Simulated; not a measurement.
# AlH4+ (singlet): correlated methods under varied settings at a displaced geometry (v1)

Aim: run AlH4+ (singlet) at one geometry under a spread of methods and options, and see what each costs and gives.

Computed with an electronic-structure code, Gaussian basis. Level: the settings change from run to run.

12 further runs of the same task are left out: 3 for a known fault of the program, 3 that didn't finish, 6 set aside as unsound or not needed.

### 1 The system

The geometry is a PBE0/def2-TZVP stationary point (not a proven minimum) with its atoms shifted at random (size 0.040 Å).

5 atoms, charge 1, spin multiplicity 1.

Atoms are counted from 1 here; the program's logs count them from 0.

Bond lengths: Al1–H4 1.537 Å, Al1–H5 1.571 Å, H2–H3 0.831 Å. Angles: H4–Al1–H5 159.5°.

### 2 HF/6-31G

File in.yaml:

```yaml
crystal:
  periodic: [false, false, false]
  atoms:
    - {symbol: Al, position_ang: [0.003490, -0.000127, -0.113278]}
    - {symbol: H, position_ang: [0.002657, -0.401063, 1.916619]}
    - {symbol: H, position_ang: [0.050621, 0.427833, 1.874005]}
    - {symbol: H, position_ang: [-0.052158, 1.517161, -0.353393]}
    - {symbol: H, position_ang: [-0.094539, -1.540530, -0.404884]}
basis:
  gaussian: {orbitals: 6-31G}
total_charge: 1
magnetization: {spin_polarized: false}
hamiltonian: {xc: hf}
output: {orbitals: {seedname: orbitals}}
```

On the command line:

```bash
> dft run in.yaml --threads 1 --pin off --events-out ev --progress --plain --max-ram 2393MiB
```

The log of the run:

```text
Functional definition: HF
  name "HF"
  cite "Fock, Z. Phys. 61, 126 (1930) doi:10.1007/BF01340294"
  parent pbe
  exchange = exact_x
  correlation = 0
266 factors; integrals over basis functions are off by at most 9.6e-4 eV
mean field evaluation 1: about -6635.5721 eV, gradient 7.5e0 eV
mean field evaluation 2: about -6635.5709 eV, gradient 7.4e0 eV
mean field evaluation 4: about -6635.8983 eV, gradient 1.5e-1 eV
mean field evaluation 8: about -6635.8982 eV, gradient 1.7e-4 eV
mean field -6635.89818608 eV, -243.8647603652 hartree, gradient 3.3e-6 eV, S^2 0.000000; 0 other end points of the search recorded, 0 dependent functions left out
reference -6635.89818608 eV, -243.8647603652 hartree; 8, 8 occupied and 13, 13 virtual orbitals, 266 factors
Total energy: -6635.89818608 eV, -243.8647603652 hartree
```


### 3 NEVPT2(2,4)/def2-mTZVP

in.yaml: that of step 2 with these lines changed.

```diff
@@ -9,6 +9,5 @@
 basis:
-  gaussian: {orbitals: 6-31G}
+  gaussian: {orbitals: def2-mTZVP}
 total_charge: 1
-magnetization: {spin_polarized: false}
-hamiltonian: {xc: hf}
-output: {orbitals: {seedname: orbitals}}
+correlation: {method: sc_nevpt2, electrons: outside_noble_gas, active_space: {window: {electrons: 2, orbitals: 4}}}
+output: {forces: true}
```

Launched as before.

The log of the run, cut to the lines that bear on the results:

```text
Functional definition: HF
  name "HF"
  cite "Fock, Z. Phys. 61, 126 (1930) doi:10.1007/BF01340294"
  parent pbe
[...]
340 factors; integrals over basis functions are off by at most 1.1e-3 eV
[...]
mean field -6637.01772670 eV, -243.9059027239 hartree, gradient 6.9e-7 eV, S^2 0.000000; 0 other end points of the search recorded, 0 dependent functions left out
reference -6637.01772670 eV, -243.9059027239 hartree; 8, 8 occupied and 26, 26 virtual orbitals, 340 factors
state -6637.72767990 eV, -243.9319930228 hartree
state -6637.72767990 eV, -243.9319930228 hartree; corrected -6638.72404758 eV, -243.9686088598 hartree
state -6637.57676397 eV, -243.9264469648 hartree
state -6637.57676397 eV, -243.9264469648 hartree; corrected -6638.67309155 eV, -243.9667362603 hartree
state -6637.72767990 eV, -243.9319930228 hartree; corrected -6638.72404758 eV, -243.9686088598 hartree
[...]
Total energy: -6638.72404758 eV, -243.9686088598 hartree
Atom 0 at     0.003490    -0.000127    -0.113278 Å, force    -0.203138    -0.507819    -0.374931 eV/Å
Atom 1 at     0.002657    -0.401063     1.916619 Å, force     0.110597     1.626989    -0.020484 eV/Å
Atom 2 at     0.050621     0.427833     1.874005 Å, force    -0.089822    -1.639001     0.243053 eV/Å
Atom 3 at    -0.052158     1.517161    -0.353393 Å, force     0.078776     0.158996     0.008023 eV/Å
Atom 4 at    -0.094539    -1.540530    -0.404884 Å, force     0.103587     0.360834     0.144339 eV/Å
Dipole moment:     0.051379    -0.005369     0.255500 e Å
```

It took 3.4 s on 1 thread of Intel Xeon at 2.50GHz, shared host.

From the report: 16 determinants; active occupations 1.97, 0.03, 0.01, 0.00.

### 4 CCSD on RHF/def2-SVPD

in.yaml: that of step 3 with these lines changed.

```diff
@@ -9,5 +9,6 @@
 basis:
-  gaussian: {orbitals: def2-mTZVP}
+  gaussian: {orbitals: def2-SVPD}
 total_charge: 1
-correlation: {method: sc_nevpt2, electrons: outside_noble_gas, active_space: {window: {electrons: 2, orbitals: 4}}}
-output: {forces: true}
+magnetization: {spin_polarized: false}
+correlation: {method: ccsd, electrons: outside_noble_gas}
+scf: {lower_state_search: full}
```

Same command.

The log of the run, cut to the lines that bear on the results:

```text
Functional definition: HF
  name "HF"
  cite "Fock, Z. Phys. 61, 126 (1930) doi:10.1007/BF01340294"
  parent pbe
[...]
530 factors; integrals over basis functions are off by at most 1.0e-3 eV
[...]
mean field -6635.18073442 eV, -243.8383945028 hartree, gradient 1.6e-6 eV, S^2 0.000000; 0 other end points of the search recorded, 0 dependent functions left out
5 core orbitals not correlated: weight in the atoms' cores, before any rotation towards them, 1.000 or more for the frozen orbitals, at most 0.000 for the correlated occupied ones
reference -6635.18073442 eV, -243.8383945028 hartree; 3, 3 occupied and 48, 48 virtual orbitals, 530 factors
second order -2.27263108 eV of doubles, -0.00000000 eV of singles
cycle   1  -2.76864431 eV  change   -5.0e-1 eV  update   5.2e-2
[...]
cycle   9  -2.97636173 eV  change    3.5e-6 eV  update   2.6e-6
Total energy: -6638.15709614 eV, -243.9477737788 hartree
```

It took 1.3 s on 1 thread of Intel Xeon at 2.50GHz, shared host.

From the report: correlation -2.9764 eV; T1 0.009; largest double amplitude 0.06.

### 5 BCCD on RHF/cc-pVDZ

in.yaml: that of step 4 with these lines changed.

```diff
@@ -9,6 +9,7 @@
 basis:
-  gaussian: {orbitals: def2-SVPD}
+  gaussian: {orbitals: cc-pVDZ}
 total_charge: 1
 magnetization: {spin_polarized: false}
-correlation: {method: ccsd, electrons: outside_noble_gas}
-scf: {lower_state_search: full}
+correlation: {method: bccd, electrons: all}
+accuracy: high
+output: {forces: true}
```

Same command.

The log of the run, cut to the lines that bear on the results:

```text
Functional definition: HF
  name "HF"
  cite "Fock, Z. Phys. 61, 126 (1930) doi:10.1007/BF01340294"
  parent pbe
[...]
813 factors; integrals over basis functions are off by at most 3.4e-9 eV
[...]
mean field -6637.22649600 eV, -243.9135748543 hartree, gradient 1.1e-8 eV, S^2 0.000000; 0 other end points of the search recorded, 0 dependent functions left out
reference -6637.22649600 eV, -243.9135748543 hartree; 8, 8 occupied and 30, 30 virtual orbitals, 813 factors
second order -2.32597656 eV of doubles, -0.00000000 eV of singles
cycle   1  -2.82173677 eV  change   -5.0e-1 eV  update   5.2e-2
[...]
cycle  18  -3.02555913 eV  change  -1.8e-13 eV  update   1.4e-9
[...]
Total energy: -6640.25205513 eV, -244.0247621014 hartree
Atom 0 at     0.003490    -0.000127    -0.113278 Å, force    -0.190281    -0.496911    -0.228201 eV/Å
Atom 1 at     0.002657    -0.401063     1.916619 Å, force     0.105164     1.465925    -0.037448 eV/Å
Atom 2 at     0.050621     0.427833     1.874005 Å, force    -0.082758    -1.471850     0.216960 eV/Å
Atom 3 at    -0.052158     1.517161    -0.353393 Å, force     0.074303     0.257283    -0.037790 eV/Å
Atom 4 at    -0.094539    -1.540530    -0.404884 Å, force     0.093571     0.245553     0.086479 eV/Å
Dipole moment:     0.051762    -0.004780     0.275865 e Å
```

It took 7.5 s on 1 thread of Intel Xeon at 2.50GHz, shared host.

From the report: correlation -3.0256 eV; largest double amplitude 0.07.

### 6 CCSDT(Q)/B on UHF/cc-pVDZ

in.yaml: that of step 5 with these lines changed.

```diff
@@ -11,5 +11,4 @@
 total_charge: 1
-magnetization: {spin_polarized: false}
-correlation: {method: bccd, electrons: all}
-accuracy: high
+magnetization: {spin_polarized: true, initial_magnetization: 0}
+correlation: {method: ccsdt_q_b, electrons: outside_noble_gas}
 output: {forces: true}
```

Same command.

The log of the run, cut to the lines that bear on the results:

```text
Functional definition: HF
  name "HF"
  cite "Fock, Z. Phys. 61, 126 (1930) doi:10.1007/BF01340294"
  parent pbe
[...]
704 factors; integrals over basis functions are off by at most 2.2e-7 eV
[...]
mean field -6637.22649599 eV, -243.9135748540 hartree, gradient 5.8e-6 eV, S^2 0.000000; 0 other end points of the search recorded, 0 dependent functions left out
5 core orbitals not correlated: weight in the atoms' cores, before any rotation towards them, 1.000 or more for the frozen orbitals, at most 0.000 for the correlated occupied ones
reference -6637.22649599 eV, -243.9135748540 hartree; 3, 3 occupied and 30, 30 virtual orbitals, 704 factors
second order -2.19049238 eV of doubles, -0.00000000 eV of singles
cycle   1  -2.68680918 eV  change   -5.0e-1 eV  update   5.4e-2
[...]
cycle  12  -2.92780186 eV  change   -1.6e-7 eV  update   2.5e-7
perturbative correction -0.00069302 eV, -0.0000254680 hartree
[...]
Total energy: -6640.15499088 eV, -244.0211950560 hartree
Atom 0 at     0.003490    -0.000127    -0.113278 Å, force    -0.187855    -0.495158    -0.236828 eV/Å
Atom 1 at     0.002657    -0.401063     1.916619 Å, force     0.104041     1.444824    -0.031126 eV/Å
Atom 2 at     0.050621     0.427833     1.874005 Å, force    -0.081652    -1.450112     0.222863 eV/Å
Atom 3 at    -0.052158     1.517161    -0.353393 Å, force     0.073484     0.277418    -0.038914 eV/Å
Atom 4 at    -0.094539    -1.540530    -0.404884 Å, force     0.091982     0.223028     0.084005 eV/Å
Dipole moment:     0.051241    -0.004758     0.275219 e Å
```

Hardware: 1 thread of Intel Xeon at 2.50GHz, shared host; peak memory 0.57 GiB.

From the report: ⟨S²⟩ of the determinant 0.000 (pure singlet: 0.00); correlation -2.9285 eV; T1 0.009; largest double amplitude 0.07.

### 7 All runs side by side

```csv
level,correlated,functions,energy (eV),time
HF/6-31G,,21,-6635.8982,0.31 s
"NEVPT2(2,4)/def2-mTZVP",outside noble gas,34,-6638.7240,3.4 s
CCSD on RHF/def2-SVPD,outside noble gas,56,-6638.1571,1.3 s
BCCD on RHF/cc-pVDZ,all,38,-6640.2521,7.5 s
CCSDT(Q)/B on UHF/cc-pVDZ,outside noble gas,38,-6640.1550,69 s
```

### 8 Results

| quantity | value |
| --- | --- |
| runs | 5 |
| quickest | HF/6-31G, 0.31 s |
| slowest | CCSDT(Q)/B on UHF/cc-pVDZ, 69 s |

**Reading.** Total energies in different bases, with other cores or another treatment of relativity can't be set against each other. 
